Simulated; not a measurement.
# 1T (CdI2-type) SnSe2: properties by level of theory

Reference values: lattice parameter c 6.14 Å (measured, temperature not stated, not corrected to a static lattice; as tabulated in Gonzalez and Oleynik (2016), arXiv:1609.04381); band gap 0.98 eV (measured, temperature not stated, not corrected to a static lattice, indirect, our sources range from 0.98 to 1.06; as tabulated in Gonzalez and Oleynik (2016), arXiv:1609.04381); formation enthalpy -0.43 eV/atom (measured, 298 K, not corrected to a static lattice; as tabulated in Zhang et al. (2018), doi:10.1038/s41524-018-0065-z).

```
level (code)           lattice parameter a (Å)  lattice parameter c (Å)  cohesive energy (eV/atom)  band gap (eV)  formation enthalpy (eV/atom)
---------------------  -----------------------  -----------------------  -------------------------  -------------  ----------------------------
LDA                                 …                    5.893                          …              …                             …
r²SCAN-D4                       3.829                    6.286                       3.33              …                        -0.471
r²SCAN+rVV10                        …                        …                          …           0.93                        -0.467
r²SCANh                         3.828                    6.548                       3.13           1.49                        -0.483
```

Complete the blanks.


- LDA, lattice parameter a (Å): 3.800
- LDA, cohesive energy (eV/atom): 4.00
- LDA, band gap (eV): 0.38
- LDA, formation enthalpy (eV/atom): -0.326
- r²SCAN-D4, band gap (eV): 1.00
- r²SCAN+rVV10, lattice parameter a (Å): 3.825
- r²SCAN+rVV10, lattice parameter c (Å): 6.233
- r²SCAN+rVV10, cohesive energy (eV/atom): 3.40

Differences from the reference values (errors of the level alone only where the reference is corrected to a static lattice):

```json
[
 {"level": "LDA", "lattice parameter c (%)": "-4.02", "formation enthalpy (eV/atom)": "+0.104"},
 {"level": "r²SCAN-D4", "lattice parameter c (%)": "+2.38", "formation enthalpy (eV/atom)": "-0.041"},
 {"level": "r²SCAN+rVV10", "lattice parameter c (%)": "+1.51", "formation enthalpy (eV/atom)": "-0.037"},
 {"level": "r²SCANh", "lattice parameter c (%)": "+6.64", "formation enthalpy (eV/atom)": "-0.053"}
]
```

Nearest: lattice parameter c, not ranked (reference at room or unstated temperature); formation enthalpy, r²SCAN+rVV10 or r²SCAN-D4 or r²SCANh.

Computed values are for a static lattice. Spin–orbit coupling is included only where a level's name says +SOC; with heavier elements it mostly lowers gaps and can invert bands.  r²SCANh: the cell comes from a level without a dispersion term, which matters for the spacing of layers, chains or molecules. Band gaps are at the level's own equilibrium cell, except LDA's, which is at the measured cell (atoms relaxed with PBEsol). Cutoffs and k meshes differ between the levels. The program's density-functional and Hartree–Fock values are scalar-relativistic unless marked +SOC, with PAW data made under PBE.

Caveats: LDA has no dispersion term either, though it tends to give short spacings of layers, chains or molecules (LDA); the cell comes from a level without a dispersion term, which matters for the spacing of layers, chains or molecules (r²SCANh). The program's density-functional and Hartree–Fock values are scalar-relativistic unless marked +SOC, with PAW data made under PBE.

Differences are worked out from the printed values.

Free atoms are spin-polarised, in the lowest state found; at levels without +SOC their spin–orbit coupling is left out.

Static lattice: no zero-point or thermal effects.
